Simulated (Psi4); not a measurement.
**CH3F (fluoromethane): M06-L/def2-TZVPP**

Aim: the vertical singlet–triplet gap of CH3F (fluoromethane) at M06-L/def2-TZVPP, from 2 runs. 

The results are computed with Psi4 1.11.

2 further runs of the same task are left out: 2 set aside as unsound or not needed. Runs told in other sessions of the task aren't counted.

**Measured values to compare with.**

From NIST CCCBDB, for the gas: dipole moment 1.85 D.

How close the calculation comes is told below.

## Step 1: The structure to begin with

CH3F: 5 atoms, total charge 0, spin state singlet. SMILES: `CF`. The coordinates come from a PBE0-D4/def2-TZVP relaxation.

Bond lengths: C1–F2 1.376 Å, C1–H3 1.092 Å, C1–H4 1.092 Å, C1–H5 1.092 Å. Angles: F2–C1–H3 109.1°, F2–C1–H4 109.1°, F2–C1–H5 109.1°, H3–C1–H4 109.9°, H3–C1–H5 109.9°, H4–C1–H5 109.9°.

## Step 2: Energy and gradient at M06-L/def2-TZVPP

File ch3f.xyz:

```xyz
5
CH3F
C     -0.050700     0.032900     0.007800
F      1.094100    -0.710500    -0.168600
H     -0.918700    -0.626900    -0.058000
H     -0.104800     0.796000    -0.772000
H     -0.019800     0.508500     0.990700
```

File run.py:

```python
import psi4

psi4.set_memory(1600000000)
psi4.set_num_threads(1)
psi4.set_output_file('psi4.out', False)

with open('ch3f.xyz') as f:
    atoms = ''.join(f.readlines()[2:])
m = psi4.geometry('0 1\n' + atoms + 'symmetry c1\nno_reorient\nno_com')

options = {'basis': 'def2-TZVPP', 'puream': True, 'e_convergence': 1e-09, 'd_convergence': 1e-08, 'scf_type': 'pk', 'dft_radial_points': 99, 'dft_spherical_points': 590}
psi4.set_options(options)

energy_value, wavefunction = psi4.gradient('m06-l', molecule=m, return_wfn=True)
psi4.oeprop(wavefunction, 'QUADRUPOLE', 'MULLIKEN_CHARGES', 'WIBERG_LOWDIN_INDICES', title='M06-L')
print('gradient / Eh bohr^-1')
print(energy_value.np.round(6))
print(f'energy = {wavefunction.energy():.10f} Eh')
```

Launch:

```console
$ python run.py
```

psi4.out, cut to the lines that bear on the results:

```text
[...]
  Running in c1 symmetry.
[...]
  Nuclear repulsion =   37.451250055602642
[...]
  Multiplicity = 1
[...]
  Nalpha       = 9
  Nbeta        = 9
[...]
    Number of basis functions: 104
[...]
   @RKS iter   1:  -139.64523729196051   -3.24031e-01   5.11723e-03 DIIS/ADIIS
[...]
   @RKS iter  10:  -139.77864479404036   -1.84741e-12   4.99893e-09 DIIS
[...]
    Orbital Energies [Eh]
    ---------------------
    Doubly Occupied:
       1A    -24.478726     2A    -10.118493     3A     -1.168157
       4A     -0.662011     5A     -0.452934     6A     -0.439275
       7A     -0.439259     8A     -0.304371     9A     -0.304362
[...]
  @RKS Final Energy:  -139.77864479404036
   => Energetics <=
    Nuclear Repulsion Energy =             37.4512500556026424
    One-Electron Energy =                -266.7033986051277452
    Two-Electron Energy =                 106.4847431844356151
    DFT Exchange-Correlation Energy =     -17.0112394289508870
    Empirical Dispersion Energy =           0.0000000000000000
    VV10 Nonlocal Energy =                  0.0000000000000000
    Total Energy =                       -139.7786447940403605
[...]
  -Total Gradient:
     Atom            X                  Y                   Z
    ------   -----------------  -----------------  -----------------
       1       -0.001188584569     0.000689673067     0.000190750100
       2        0.000741837723    -0.000481264602    -0.000110338487
       3       -0.000966844547    -0.001763701091    -0.000252100011
       4        0.000592884728     0.001076129984    -0.001675551244
       5        0.000774836929     0.000468466490     0.001857474159
[...]
 Multipole Moments:
 ------------------------------------------------------------------------------------
     Multipole            Electronic (a.u.)      Nuclear  (a.u.)        Total (a.u.)
 ------------------------------------------------------------------------------------
 L = 1.  Multiply by 2.5417464519 to convert [e a0] to [Debye]
 Dipole X            :        -16.6056899           16.0615382           -0.5441516
 Dipole Y            :         10.7836714          -10.4303433            0.3533281
 Dipole Z            :          2.5592038           -2.4753523            0.0838516
 Magnitude           :                                                    0.6541963
 L = 2.  Multiply by 1.3450342976 to convert [e a0^2] to [Debye ang]
 Quadrupole XX       :        -51.6038730           41.5825538          -10.0213192
 Quadrupole XY       :         24.1336312          -23.2968652            0.8367660
[...]
  Mulliken Charges: (a.u.)
   Center  Symbol    Alpha    Beta     Spin     Total
       1     C     3.04164  3.04164  0.00000 -0.08328
       2     F     4.65090  4.65090  0.00000 -0.30180
       3     H     0.43581  0.43581  0.00000  0.12838
       4     H     0.43583  0.43583  0.00000  0.12835
       5     H     0.43582  0.43582  0.00000  0.12836
   Total alpha =  9.00000, Total beta =  9.00000, Total charge = -0.00000
  Wiberg Bond Indices using Orthogonal Lowdin Orbitals:
[...]
```

Standard output:

```text
gradient / Eh bohr^-1
[[-0.001189  0.00069   0.000191]
 [ 0.000742 -0.000481 -0.00011 ]
 [-0.000967 -0.001764 -0.000252]
 [ 0.000593  0.001076 -0.001676]
 [ 0.000775  0.000468  0.001857]]
energy = -139.7786447940 Eh
```

Run time: 41 s. Hardware: 1 thread of Intel Xeon Platinum 8259CL at 2.50GHz (Skylake/Cascade Lake), shared host; peak memory 0.69 GiB.

## Step 3: The triplet: a single-point energy at UM06-L/def2-TZVPP

File job.in:

```
memory 1.6 GB

molecule m {
  0 3
  C     -0.050700     0.032900     0.007800
  F      1.094100    -0.710500    -0.168600
  H     -0.918700    -0.626900    -0.058000
  H     -0.104800     0.796000    -0.772000
  H     -0.019800     0.508500     0.990700
  symmetry c1
  no_reorient
  no_com
}

set basis def2-TZVPP
set reference uks
set puream true
set e_convergence 1e-09
set d_convergence 1e-08
set scf_type pk
set dft_radial_points 99
set dft_spherical_points 590
set maxiter 100

energy('m06-l')
```

Launch:

```console
$ psi4 -n 1 job.in job.out
```

job.out, cut to the lines that bear on the results:

```text
[...]
  Running in c1 symmetry.
[...]
  Nuclear repulsion =   37.451250055602642
[...]
  Multiplicity = 3
[...]
  Nalpha       = 10
  Nbeta        = 8
[...]
    Number of basis functions: 104
[...]
   @UKS iter   1:  -139.19136056278757    1.29846e-01   6.66491e-03 ADIIS/DIIS
[...]
   @UKS iter  23:  -139.43056039175971   -6.99174e-12   2.35935e-09 DIIS
[...]
   @S^2 Observed:                2.004409460E+00
[...]
    Orbital Energies [Eh]
    ---------------------
    Alpha Occupied:
       1A    -24.607329     2A    -10.140749     3A     -1.284371
       4A     -0.728307     5A     -0.550520     6A     -0.537848
       7A     -0.507573     8A     -0.409763     9A     -0.369946
      10A     -0.009948
    Alpha Virtual:
      11A      0.056236    12A      0.100615    13A      0.110592
      14A      0.190006    15A      0.194376    16A      0.224046
      17A      0.292299    18A      0.388227    19A      0.410559
      20A      0.416083    21A      0.451038    22A      0.466138
      23A      0.488328    24A      0.654783    25A      0.668130
[...]
  @UKS Final Energy:  -139.43056039175971
   => Energetics <=
    Nuclear Repulsion Energy =             37.4512500556026424
    One-Electron Energy =                -265.3119344088339631
    Two-Electron Energy =                 105.2858184740343859
    DFT Exchange-Correlation Energy =     -16.8556945125628026
    Empirical Dispersion Energy =           0.0000000000000000
    VV10 Nonlocal Energy =                  0.0000000000000000
    Total Energy =                       -139.4305603917597125
  UHF NO Occupations:
  HONO-2 :    8  A 1.9990782
  HONO-1 :    9  A 1.0000000
[...]
 Multipole Moments:
 ------------------------------------------------------------------------------------
     Multipole            Electronic (a.u.)      Nuclear  (a.u.)        Total (a.u.)
 ------------------------------------------------------------------------------------
 L = 1.  Multiply by 2.5417464519 to convert [e a0] to [Debye]
 Dipole X            :        -16.3713344           16.0615382           -0.3097962
 Dipole Y            :         10.7217740          -10.4303433            0.2914306
 Dipole Z            :          2.4261162           -2.4753523           -0.0492361
 Magnitude           :                                                    0.4281701
[...]
```

Run time: 97 s. Hardware: 1 thread of Intel Xeon Platinum 8259CL at 2.50GHz (Skylake/Cascade Lake), shared host; peak memory 0.69 GiB.

## Step 4: Summary of results

Level: M06-L/def2-TZVPP.

| quantity | value |
| --- | --- |
| singlet: total energy | -139.77864 Eh |
| singlet: dipole moment | 1.66 D |
| singlet: HOMO energy | -8.28 eV |
| singlet: LUMO energy | 1.66 eV |
| singlet: HOMO–LUMO gap | 9.94 eV |
| singlet: largest force on an atom | 0.107 eV/Å |
| triplet: total energy | -139.43056 Eh |
| triplet: dipole moment | 1.09 D |
| triplet: HOMO energy (highest over α and β) | -0.27 eV |
| triplet: ⟨S²⟩ | 2.004 |
| vertical energy of the triplet above the singlet | 9.472 eV |

In words: At this shape the triplet lies 9.47 eV (218 kcal/mol) above the singlet. Mulliken charges (singlet) run from -0.30 on F2 to +0.13 on H3. At M06-L/def2-TZVPP: The measured dipole moment is 1.85 D (NIST CCCBDB); the computed value is 0.19 D (10 %) too low.
